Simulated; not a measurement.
# AlSiH (singlet): the correlation ladder at distance Si1–Al2 = 3.629 Å, 6-31G, part 2 of 2

Gaussian basis; 6-31G, core rule «outside noble gas», up to 10 orbitals frozen. Earlier steps stand in the parts before.

### 12 CASSCF and NEVPT2, 2 electrons in 2 orbitals

Contents of in.yaml:

```yaml
crystal:
  periodic: [false, false, false]
  atoms:
    - {symbol: Si, position_ang: [0.000000, -0.080365, 1.750230]}
    - {symbol: Al, position_ang: [0.000000, 0.029835, -1.877096]}
    - {symbol: H, position_ang: [0.000000, 1.440658, 1.479119]}
basis:
  gaussian: {orbitals: 6-31G}
correlation: {method: sc_nevpt2, electrons: outside_noble_gas, active_space: {window: {electrons: 2, orbitals: 2}}}
```

Command:

```sh
dft run in.yaml --threads 1 --pin off --events-out ev --progress --plain --max-ram 2393MiB
```

The log of the run, cut to the lines that bear on the results:

```text
Functional definition: HF
  name "HF"
  cite "Fock, Z. Phys. 61, 126 (1930) doi:10.1007/BF01340294"
  parent pbe
[...]
310 factors; integrals over basis functions are off by at most 2.1e-4 eV
[...]
mean field -14455.75133491 eV, -531.2390630978 hartree, gradient 5.6e-6 eV, S^2 0.000000; 6 other end points of the search recorded, 0 dependent functions left out; unrestricted orbitals would lower it
reference -14455.75133491 eV, -531.2390630978 hartree; 14, 14 occupied and 14, 14 virtual orbitals, 310 factors
state -14456.49016992 eV, -531.2662147837 hartree
state -14456.49016992 eV, -531.2662147837 hartree; corrected -14457.91615545 eV, -531.3186187851 hartree
state -14456.09104297 eV, -531.2515471388 hartree
state -14456.09104297 eV, -531.2515471388 hartree; corrected -14457.72633944 eV, -531.3116431754 hartree
state -14456.49016992 eV, -531.2662147837 hartree; corrected -14457.91615545 eV, -531.3186187851 hartree
Total energy: -14457.91615545 eV, -531.3186187851 hartree
```

Run time: 0.57 s. Hardware: 1 thread of Arm Neoverse V2, shared host.

From the report: 4 determinants; active occupations 1.79, 0.21.

### 13 CASSCF and MRCISD+Q, 8 electrons in 9 orbitals

in.yaml: that of step 12 with these lines changed.

```diff
@@ -8,2 +8,2 @@
   gaussian: {orbitals: 6-31G}
-correlation: {method: sc_nevpt2, electrons: outside_noble_gas, active_space: {window: {electrons: 2, orbitals: 2}}}
+correlation: {method: fic_mrcisd_q, electrons: outside_noble_gas, active_space: {window: {electrons: 8, orbitals: 9}, shells: [{species: Al, l: s, shell: 3}, {species: Al, l: p, shell: 3}, {species: H, l: s, shell: 1}, {species: Si, l: s, shell: 3}, {species: Si, l: p, shell: 3}]}}
```

The command is unchanged.

The log of the run, cut to the lines that bear on the results:

```text
Functional definition: HF
  name "HF"
  cite "Fock, Z. Phys. 61, 126 (1930) doi:10.1007/BF01340294"
  parent pbe
[...]
557 factors; integrals over basis functions are off by at most 1.6e-7 eV
[...]
mean field -14455.75136122 eV, -531.2390640646 hartree, gradient 8.2e-6 eV, S^2 0.000000; 6 other end points of the search recorded, 0 dependent functions left out; unrestricted orbitals would lower it
reference -14455.75136122 eV, -531.2390640646 hartree; 14, 14 occupied and 14, 14 virtual orbitals, 557 factors
state -14458.04673511 eV, -531.3234174992 hartree
contracted CI cycle   1: correlation 0.00000000 eV, 0.0000000000 hartree, residual 4.51e0 eV
contracted CI cycle   2: correlation -0.59202459 eV, -0.0217565024 hartree, residual 1.21e0 eV
contracted CI cycle   3: correlation -0.62857428 eV, -0.0230996789 hartree, residual 3.08e-1 eV
contracted CI cycle   4: correlation -0.63071323 eV, -0.0231782838 hartree, residual 8.33e-2 eV
contracted CI cycle   5: correlation -0.63087117 eV, -0.0231840879 hartree, residual 1.99e-2 eV
contracted CI cycle   6: correlation -0.63088157 eV, -0.0231844702 hartree, residual 5.46e-3 eV
contracted CI cycle   7: correlation -0.63088231 eV, -0.0231844971 hartree, residual 1.53e-3 eV
contracted CI cycle   8: correlation -0.63088236 eV, -0.0231844992 hartree, residual 5.16e-4 eV
state -14458.04673511 eV, -531.3234174992 hartree; corrected -14458.69215988 eV, -531.3471364220 hartree
Total energy: -14458.69215988 eV, -531.3471364220 hartree
Checks for a lower state left out: starts, orbital_swaps
```

It took 3.9 s on 1 thread of Arm Neoverse V2, shared host; peak memory 0.31 GiB.

From the report: 8,036 determinants; active occupations 1.97, 1.95, 1.91, 1.80, 0.20, 0.05, 0.04, 0.04, 0.03.

### 14 CASSCF and NEVPT2, 8 electrons in 9 orbitals

Contents of in.yaml:

```yaml
crystal:
  periodic: [false, false, false]
  atoms:
    - {symbol: Si, position_ang: [0.000000, -0.080365, 1.750230]}
    - {symbol: Al, position_ang: [0.000000, 0.029835, -1.877096]}
    - {symbol: H, position_ang: [0.000000, 1.440658, 1.479119]}
basis:
  gaussian: {orbitals: 6-31G}
correlation: {method: sc_nevpt2, electrons: outside_noble_gas, active_space: {window: {electrons: 8, orbitals: 9}, shells: [{species: Al, l: s, shell: 3}, {species: Al, l: p, shell: 3}, {species: H, l: s, shell: 1}, {species: Si, l: s, shell: 3}, {species: Si, l: p, shell: 3}]}}
```

Same command.

The log of the run, cut to the lines that bear on the results:

```text
Functional definition: HF
  name "HF"
  cite "Fock, Z. Phys. 61, 126 (1930) doi:10.1007/BF01340294"
  parent pbe
[...]
557 factors; integrals over basis functions are off by at most 1.6e-7 eV
[...]
mean field -14455.75136122 eV, -531.2390640646 hartree, gradient 8.2e-6 eV, S^2 0.000000; 6 other end points of the search recorded, 0 dependent functions left out; unrestricted orbitals would lower it
reference -14455.75136122 eV, -531.2390640646 hartree; 14, 14 occupied and 14, 14 virtual orbitals, 557 factors
state -14458.04673511 eV, -531.3234174992 hartree
state -14458.04673511 eV, -531.3234174992 hartree; corrected -14458.48412826 eV, -531.3394914010 hartree
Total energy: -14458.48412826 eV, -531.3394914010 hartree
Checks for a lower state left out: starts, orbital_swaps
```

It took 2.9 s on 1 thread of Arm Neoverse V2, shared host.

From the report: 8,036 determinants; active occupations 1.97, 1.95, 1.91, 1.80, 0.20, 0.05, 0.04, 0.04, 0.03.

### 15 Full CI

Contents of in.yaml:

```yaml
crystal:
  periodic: [false, false, false]
  atoms:
    - {symbol: Si, position_ang: [0.000000, -0.080365, 1.750230]}
    - {symbol: Al, position_ang: [0.000000, 0.029835, -1.877096]}
    - {symbol: H, position_ang: [0.000000, 1.440658, 1.479119]}
basis:
  gaussian: {orbitals: 6-31G}
correlation: {method: fci, electrons: outside_noble_gas}
```

The command is unchanged.

The log of the run, cut to the lines that bear on the results:

```text
Functional definition: HF
  name "HF"
  cite "Fock, Z. Phys. 61, 126 (1930) doi:10.1007/BF01340294"
  parent pbe
[...]
557 factors; integrals over basis functions are off by at most 1.6e-7 eV
[...]
mean field -14455.75136122 eV, -531.2390640646 hartree, gradient 8.2e-6 eV, S^2 0.000000; 6 other end points of the search recorded, 0 dependent functions left out; unrestricted orbitals would lower it
determinant -14455.75136122 eV, -531.2390640646 hartree, with singles and doubles -14458.63144225 eV, -531.3449050904 hartree
determinant -14454.40218847 eV, -531.1894828808 hartree, with singles and doubles -14458.01854019 eV, -531.3223813550 hartree
10 core orbitals not correlated: weight in the atoms' cores, before any rotation towards them, 1.000 or more for the frozen orbitals, at most 0.000 for the correlated occupied ones
reference -14455.75136122 eV, -531.2390640646 hartree; 4, 4 occupied and 14, 14 virtual orbitals, 557 factors
state -14458.70820454 eV, -531.3477260526 hartree
Total energy: -14458.70820454 eV, -531.3477260526 hartree
```

It took 31 s on 1 thread of Arm Neoverse V2, shared host; peak memory 0.52 GiB.

From the report: 4,682,448 determinants, symmetry A'.

### 16 Natural occupations

Natural occupations of the FCI state about the gap (report; correlated orbitals 1 to 10): 1.968, 1.936, 1.905, 1.780, 0.183, 0.067, 0.045, 0.043, 0.036, 0.010. The count of effectively unpaired electrons, Σ n²(2 − n)², is 0.35; a single determinant of this spin has 0.

### 17 Misses and costs

The yardstick is full CI for this spin, exact in this basis with these frozen cores. Rows without a time come out of other runs: HF, MP2 and CCSD of CCSD(T), CCSDT of CCSDT(Q), CASSCF and MRCISD of the multireference runs.

Differences are taken before rounding.

```csv
method,energy from the lowest RHF (kJ/mol),from FCI (kJ/mol),time
RHF,0.0,+285.3,
UHF,-52.3,+232.9,0.75 s
RMP2,-182.6,+102.7,
CISD,-251.4,+33.9,0.42 s
RCCSD,-277.8,+7.4,
RCCSD(T),-282.8,+2.5,0.54 s
BCCD(T),-282.6,+2.7,0.57 s
RCCSDT,-284.2,+1.1,
RCCSDT(Q),-285.0,+0.3,1.1 s
RCCSDTQ,-285.3,0.0,7.5 s
CASSCF pair,-71.3,+214.0,
NEVPT2 pair,-208.9,+76.4,0.57 s
CASSCF valence,-221.5,+63.8,
NEVPT2 valence,-263.7,+21.6,2.9 s
MRCISD valence,-282.3,+3.0,
MRCISD+Q valence,-283.7,+1.5,3.9 s
FCI,-285.3,0,31 s
```

Among the levels timed on like hardware and quicker than the yardstick, those that no quicker one beats, quickest first: CISD (0.42 s, +33.9 kJ/mol); RCCSD(T) (0.54 s, +2.5 kJ/mol); RCCSDT(Q) (1.1 s, +0.3 kJ/mol); RCCSDTQ (7.5 s, 0.0 kJ/mol).

Not comparable, so not listed: CCSD(T) on UHF; CCSDT(Q) on UHF; CCSDTQ on UHF; CASSCF and MRCISD+Q, 2 electrons in 2 orbitals (they don't share determinant, frozen orbitals or solution with the rows shown, or repeat one).

### 18 Outcome

What follows sums up all 2 parts.

| quantity | value |
| --- | --- |
| FCI from the RHF energy | -2.9569 eV |
| RMP2 from FCI | +102.7 kJ/mol |
| RCCSD from FCI | +7.4 kJ/mol |
| RCCSD(T) from FCI | +2.5 kJ/mol |
| RCCSDT(Q) from FCI | +0.3 kJ/mol |
| NEVPT2 pair from FCI | +76.4 kJ/mol |
| NEVPT2 valence from FCI | +21.6 kJ/mol |
| MRCISD+Q valence from FCI | +1.5 kJ/mol |
| levels within 1 kcal/mol (43 meV) | RCCSD(T), BCCD(T), RCCSDT, RCCSDT(Q), RCCSDTQ, MRCISD valence, MRCISD+Q valence |
| T1 diagnostic | 0.025 |
| effectively unpaired electrons | 0.35 |

What this shows: RCCSD(T) lands +2.5 kJ/mol from the yardstick (0.9 % of the correlation energy). The occupations show some static correlation. Of the multireference levels listed MRCISD+Q valence comes nearest in total energy (+1.5 kJ/mol), which doesn't show that its space is the better one. These misses are within one basis, not against nature.

For cost: RCCSDTQ gets within 0.0 kJ/mol in 7.5 s, where FCI took 31 s; the quickest level in the cost chart, CISD, takes 0.42 s and misses by 33.9 kJ/mol.
